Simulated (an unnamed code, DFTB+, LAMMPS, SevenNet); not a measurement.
How well does each level of theory give the elastic constant C13 of hcp Zr?

Reference value: 64.6 GPa (measured, 4 K, zero-point motion not removed; as tabulated in Clouet (2012), arXiv:1210.1082).

```json
[
 {"level (code)": "COMB comb (LAMMPS)", "value (GPa)": "42.6", "cell (Å³/atom)": "22.76"},
 {"level (code)": "GFN1-xTB as cut by DFTB+", "value (GPa)": "22.3", "cell (Å³/atom)": "41.08"},
 {"level (code)": "SevenNet-l3i5", "value (GPa)": "86.1", "cell (Å³/atom)": "23.48"},
 {"level (code)": "LDA (unnamed code)", "value (GPa)": "___", "cell (Å³/atom)": "21.78"},
 {"level (code)": "BLYP (unnamed code)", "value (GPa)": "65.7", "cell (Å³/atom)": "24.17"},
 {"level (code)": "PBE (unnamed code)", "value (GPa)": "66.1", "cell (Å³/atom)": "23.39"},
 {"level (code)": "PBEsol (unnamed code)", "value (GPa)": "___", "cell (Å³/atom)": "22.46"},
 {"level (code)": "revPBE (unnamed code)", "value (GPa)": "___", "cell (Å³/atom)": "23.80"},
 {"level (code)": "RPBE (unnamed code)", "value (GPa)": "61.2", "cell (Å³/atom)": "23.96"},
 {"level (code)": "PBE-D3(BJ) (unnamed code)", "value (GPa)": "___", "cell (Å³/atom)": "22.45"},
 {"level (code)": "r²SCAN+rVV10 (unnamed code)", "value (GPa)": "64.5", "cell (Å³/atom)": "23.27"},
 {"level (code)": "HSE06 (unnamed code)", "value (GPa)": "61.5", "cell (Å³/atom)": "23.49"}
]
```

Question: Fill in the missing entries.

Answer: 
- LDA (unnamed code), value (GPa): 81.2
- PBEsol (unnamed code), value (GPa): 72.4
- revPBE (unnamed code), value (GPa): 62.5
- PBE-D3(BJ) (unnamed code), value (GPa): 70.0

Differences against the reference: COMB comb -34 %, GFN1-xTB as cut by DFTB+ -65 %, SevenNet-l3i5 +33 %, LDA +26 %, BLYP +1.7 %, PBE +2.3 %, PBEsol +12.1 %, revPBE -3.3 %, RPBE -5.3 %, PBE-D3(BJ) +8.4 %, r²SCAN+rVV10 -0.2 %, HSE06 -4.8 %.

Once the reference is moved by up to 5.0 % (a margin picked here for doubts on the reference and the settings, and for temperature and zero-point motion) and values within 1.7 % count as equal, the nearest can be r²SCAN+rVV10 (-0.2 %), BLYP (+1.7 %), PBE (+2.3 %), revPBE (-3.3 %), HSE06 (-4.8 %), RPBE (-5.3 %) or PBE-D3(BJ) (+8.4 %). Farthest off among them: GFN1-xTB as cut by DFTB+ (-65 %). Within 20 %: BLYP, PBE, PBEsol, revPBE, RPBE, PBE-D3(BJ), r²SCAN+rVV10, HSE06.

The measured value isn't corrected to a static lattice, so vibrations enter the comparison.  GFN1-xTB as cut by DFTB+: the relaxed volume lies over a fifth from the starting cell. GFN1-xTB as cut by DFTB+: the method was fitted mainly to molecules. GFN1-xTB as cut by DFTB+: codes differ in how they cut the long-range tail of xTB's charge interaction in a crystal, so the value belongs to this code. PBE-D3(BJ): the dispersion coefficients are held fixed in the derivatives. HSE06: hybrids on metals are sensitive to the k mesh. HSE06: the run warned that the count of filled bands differs between k points. Each level is taken at its own relaxed cell. Cutoffs and k meshes differ between the levels. The unnamed code's density-functional and Hartree–Fock values are scalar-relativistic unless marked +SOC, with PAW data made under PBE.

Empirical potentials (COMB comb) are fitted to chosen data: where that held the value shown, agreement is built in, and what lay outside the fit can be far off. Machine-learned potentials (SevenNet-l3i5) are trained on DFT data: a solid inside that data is no test of them.

Differences are worked out from the printed values.
